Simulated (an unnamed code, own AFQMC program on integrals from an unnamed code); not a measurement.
# AlSiH₂ (doublet): AFQMC on the coupled-cluster ladder at distance Si1–Al2 = 2.674 Å, cc-pVDZ, part 2 of 2

unnamed code, Gaussian basis, and an in-house AFQMC program on its integrals; all values are calculated; cc-pVDZ, frozen cores. Earlier steps stand in the parts before.

## Step 12: CCSDT(Q) on UHF

File in.yaml:

```yaml
crystal:
  periodic: [false, false, false]
  atoms:
    - {symbol: Si, position_ang: [0.000000, 0.000000, 1.386544]}
    - {symbol: Al, position_ang: [0.000000, 0.000000, -1.287456]}
    - {symbol: H, position_ang: [0.000000, -1.380606, -2.085569]}
    - {symbol: H, position_ang: [0.000000, 1.380606, -2.085569]}
basis:
  gaussian: {orbitals: cc-pVDZ}
magnetization: {spin_polarized: true, initial_magnetization: 1}
correlation: {method: ccsdt_q, electrons: outside_noble_gas}
```

Launch:

```bash
> dft run in.yaml --threads 1 --pin off --events-out ev --progress --plain --max-ram 1382MiB
```

The log of the run, cut to the lines that bear on the results:

```text
Functional definition: HF
  name "HF"
  cite "Fock, Z. Phys. 61, 126 (1930) doi:10.1007/BF01340294"
  parent pbe
[...]
863 factors; integrals over basis functions are off by at most 1.9e-7 eV
[...]
mean field -14474.44437698 eV, -531.9260197234 hartree, gradient 5.9e-6 eV, S^2 1.190764; 30 other end points of the search recorded, 0 dependent functions left out
determinant -14474.44437698 eV, -531.9260197234 hartree, with singles and doubles -14478.71974025 eV, -532.0831364253 hartree
determinant -14474.31919924 eV, -531.9214195261 hartree, with singles and doubles -14478.48581879 eV, -532.0745399703 hartree
determinant -14474.15630769 eV, -531.9154333721 hartree, with singles and doubles -14478.54878413 eV, -532.0768539040 hartree
determinant -14473.75886592 eV, -531.9008276565 hartree, with singles and doubles -14477.81294384 eV, -532.0498122721 hartree
[...]
determinant -14474.31919924 eV, -531.9214195261 hartree, with singles and doubles -14478.52818415 eV, -532.0760968686 hartree
determinant -14474.15630769 eV, -531.9154333721 hartree, with singles and doubles -14478.54872614 eV, -532.0768517729 hartree
determinant -14474.36080943 eV, -531.9229486723 hartree, with singles and doubles -14478.78228202 eV, -532.0854347932 hartree
10 core orbitals not correlated: weight in the atoms' cores, before any rotation towards them, 1.000 or more for the frozen orbitals, at most 0.000 for the correlated occupied ones
reference -14474.44437698 eV, -531.9260197234 hartree; 5, 4 occupied and 31, 32 virtual orbitals, 863 factors
second order -3.13770674 eV of doubles, -0.00000000 eV of singles
cycle   1  -3.85225733 eV  change   -7.1e-1 eV  update   8.8e-2
[...]
cycle  34  -4.48757071 eV  change   -5.8e-7 eV  update   4.5e-7
perturbative correction -0.00763175 eV, -0.0002804617 hartree
Total energy: -14478.93957945 eV, -532.0912153671 hartree
```

Wall time 19 s (1 thread of Intel Xeon 6975P-C (Granite Rapids), shared host); peak memory 0.27 GiB.

From the report: ⟨S²⟩ of the determinant 1.191 (pure doublet: 0.75); correlation -4.4952 eV; T1 0.107; largest double amplitude 0.10.

## Step 13: Phaseless AFQMC, CISD trial on UHF

It reads the integrals that the CCSD(T) run on this determinant wrote.

Launch:

```bash
> afqmc ham --method phaseless --trial cisd --walkers 60 --populations 1 --least-time 40 --time-step 0.005 --steps-per-block 50 --equilibration-blocks 28 --max-blocks 300 --target-error 0.00036 --factor-cut 1e-05 --start spin_pure --seed 146 --release-times 0.24,0.51,0.99,1.62,2.4 --release-step 0.03 --release-every 4 --taylor-order 6
```

The log of the run:

```text
orbitals 36  electrons 5 4  factors 262 of 451
reference energy -531.92601831 Eh
CCSD correlation -0.15892317 Eh in 22 cycles, weight of the determinant in the CISD state 0.7459
energy of the start -532.064047 Eh
 block  time / (1/Eh)  mean weight  energy / Eh
     1     0.250  1.0014  -532.070361
     2     0.500  0.9989  -532.075315
     3     0.750  0.9995  -532.076762
     4     1.000  0.9994  -532.080121
     5     1.250  0.9978  -532.083513
     6     1.500  0.9988  -532.083390
     7     1.750  1.0027  -532.086107
     8     2.000  0.9999  -532.089415
     9     2.250  0.9994  -532.091339
    10     2.500  0.9995  -532.088940
    17     4.250  0.9994  -532.087441
    25     6.250  1.0000  -532.084913
    33     8.250  0.9986  -532.098665
    41    10.250  0.9991  -532.091444
    49    12.250  1.0016  -532.095962
    57    14.250  1.0015  -532.089653
    65    16.250  0.9999  -532.090584
    73    18.250  0.9992  -532.093502
    81    20.250  1.0010  -532.086421
    89    22.250  1.0006  -532.087344
    97    24.250  0.9996  -532.089626
   105    26.250  1.0011  -532.092630
   113    28.250  0.9994  -532.089060
   121    30.250  1.0011  -532.085375
   129    32.250  1.0007  -532.092029
   137    34.250  0.9985  -532.090784
   145    36.250  1.0020  -532.094460
   153    38.250  0.9997  -532.099227
   161    40.250  1.0006  -532.093374
   169    42.250  1.0007  -532.093223
   177    44.250  1.0017  -532.087557
   185    46.250  0.9987  -532.087061
   193    48.250  1.0009  -532.088147
   201    50.250  1.0002  -532.087822
   209    52.250  0.9993  -532.089218
   217    54.250  0.9991  -532.090576
   225    56.250  0.9984  -532.085851
   233    58.250  0.9999  -532.089712
   241    60.250  0.9999  -532.093807
   249    62.250  0.9989  -532.087484
   257    64.250  1.0005  -532.089935
   265    66.250  1.0013  -532.094347
   273    68.250  1.0000  -532.089292
   281    70.250  1.0012  -532.087437
   289    72.250  1.0000  -532.093789
   297    74.250  1.0000  -532.099103
   305    76.250  1.0006  -532.090399
   313    78.250  0.9988  -532.095954
   321    80.250  0.9990  -532.098924
blocks merged  error / Eh  count
     1  0.000243  300
     2  0.000317  150
     4  0.000404  75
     8  0.000485  37
    16  0.000523  18
    32  0.000675  9
released: time / (1/Eh)  energy / Eh  error  mean overlap
  0.24  -532.091050  0.000503  0.9989
  0.51  -532.090848  0.000486  1.0005
  0.99  -532.091283  0.000412  0.9917
  1.62  -532.091334  0.000577  0.9809
  2.40  -532.090993  0.000775  0.9938
energy -532.091403 +/- 0.000523 Eh
```

Hardware: 1 thread of Intel Xeon 6975P-C (Granite Rapids), shared host.

Energy -14478.9447 ± 0.0142 eV. Caveats: constraint bias not in the error. The error still grows with block length (0.0132 to 0.0184 eV), so the bar may be too small.

## Step 14: AFQMC on the ladder

On the ROHF determinant, counted from CCSDT(Q) (a yardstick, not exact):

```tsv
level	energy (eV)	from CCSDT(Q) (kcal/mol)	statistical error (kcal/mol)
HF	-14474.2696	+107.69	
MP2	-14477.7088	+28.38	
CCSD	-14478.7787	+3.71	
CCSD(T)	-14478.8978	+0.96	
CCSDT(Q)	-14478.9395	0.00	
Phaseless AFQMC, CISD trial, step 0.005, 60 walkers	-14478.9264	+0.30	0.23
```

On the UHF determinant, counted from CCSDT(Q) (a yardstick, not exact):

```tsv
level	energy (eV)	from CCSDT(Q) (kcal/mol)	statistical error (kcal/mol)
HF	-14474.4443	+103.66	
MP2	-14477.5820	+31.31	
CCSD	-14478.7689	+3.94	
CCSD(T)	-14478.8907	+1.13	
CCSDT(Q)	-14478.9396	0.00	
Phaseless AFQMC, CISD trial, step 0.005, 60 walkers	-14478.9447	-0.12	0.33
```

The functionals' totals stand on their own zeros and serve differences with other points: PBE -14495.860 eV; r2SCAN -14502.150 eV; PBE0 -14497.300 eV; B3LYP -14505.012 eV; wB97M-V -14502.592 eV; B2PLYP -14497.011 eV.

## Step 15: Summary of results

The summary covers parts 1 to 2.

| quantity | value |
| --- | --- |
| CCSD(T) on ROHF from CCSDT(Q) | +0.96 kcal/mol |
| Phaseless AFQMC, CISD trial on ROHF from CCSDT(Q) | +0.30 ± 0.23 kcal/mol |
| CCSD(T) on UHF from CCSDT(Q) | +1.13 kcal/mol |
| Phaseless AFQMC, CISD trial on UHF from CCSDT(Q) | -0.12 ± 0.33 kcal/mol |

In words: On ROHF the phaseless walk with the CISD trial lies +0.30 kcal/mol from CCSDT(Q), within three error bars. On UHF the phaseless walk with the CISD trial lies -0.12 kcal/mol from CCSDT(Q), within three error bars. Error bars are statistical and leave out the constraint, the time step and what remains of the start.
